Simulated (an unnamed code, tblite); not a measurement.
**Zinc-blende ZnTe, band gap**

Reference value: 2.43 eV (measured, zero-point renormalisation of 40 meV (experimental, the table's column) added back here, direct; inputs from Miglio et al. (2020), arXiv:2011.12765).

| level (code) | value (eV) | cell (Å³/atom) | error (eV) |
|---|---|---|---|
| GFN1-xTB (tblite) | 0.69 | 30.23 | -1.74 |
| GFN2-xTB (tblite) | 1.43 | 31.87 | -1.00 |
| LDA+SOC (unnamed code) | 0.76 (direct) | 28.22 | -1.67 |
| PBE+SOC (unnamed code) | 1.00 (direct) | 28.22 | -1.43 |
| PBEsol+SOC (unnamed code) | 0.91 (direct) | 28.22 | -1.52 |
| r²SCAN+SOC (unnamed code) | 1.58 (direct) | 28.22 | -0.85 |
| HSE06+SOC (unnamed code) | 1.99 (direct) | 28.22 | -0.44 |
| PBE0+SOC (unnamed code) | 2.60 (direct) | 28.22 | +0.17 |

Leaving aside GFN1-xTB (doubt noted below), GFN2-xTB (doubt noted below): Of the ranked levels PBE0+SOC (+0.17 eV) comes nearest. Among them LDA+SOC (-1.67 eV) misses by most. Of the ranked levels only PBE0+SOC lands within 0.3 eV.

Density-functional gaps are differences of (generalised) Kohn–Sham levels of a static lattice; semilocal ones lie below quasiparticle gaps as a rule. Measured gaps hold zero-point and thermal shifts unless a correction is named. Levels without +SOC have no spin–orbit coupling; where heavier elements are present it shifts gaps, mostly down, and can invert bands.  GFN1-xTB, GFN2-xTB: the gap is read on the k mesh or supercell of the run alone and can be too large. GFN1-xTB, GFN2-xTB: the method was fitted mainly to molecules. Values are at the measured cell; GFN1-xTB at the level's own equilibrium cell; GFN2-xTB at the level's own equilibrium cell. Cutoffs and k meshes differ between the levels. The unnamed code's density-functional and Hartree–Fock values are scalar-relativistic unless marked +SOC, with PAW data made under PBE.

Differences are worked out from the printed values.

The unnamed code is a first-principles code.
